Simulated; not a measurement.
In DFT-HSE06 with PAW potentials, Ag₂O in the cubic phase (Pn-3m; Ag on 4c, O on 2a) relaxes to a = 4.790 Å. Ag has 2 nearest neighbours from 2.07 Å (linear); O has 4 nearest neighbours from 2.07 Å (tetrahedral).

It is gapped at this level: 1.11 eV (direct). The valence maximum lies at Γ and the conduction minimum at Γ. Gap from HSE06 with spin–orbit coupling: 0.96 eV (at the special points and the edges found without it).

The bulk modulus is 72.4 GPa. Bader charges are Ag +0.52, O -1.04 e.

Measured, for comparison: gap (eV) 1.20 [photoconductivity; temperature not stated; as given in Jiangang He, Cesare Franchini, Journal of Physics Condensed Matter (2017), arXiv:1706.08159] against 1.11 (0.96 with spin–orbit coupling); a (Å) 4.745 [0 K or low temperature; 15 K; as given in M. K. Gupta, R. Mittal, S. L. Chaplot et al., Journal of Applied Physics (2014), arXiv:1311.4701] against 4.790. The calculation is for a static lattice.

Symmetry was held in the HSE06 relaxation. No spin polarisation was allowed. The hybrid was solved on a coarse mesh, the path and, where they were found, the r²SCAN edge points; its band edges are the extreme levels among these. Spin–orbit coupling is left out wherever it is not named.

Potentials: the later of the program's two PAW sets.
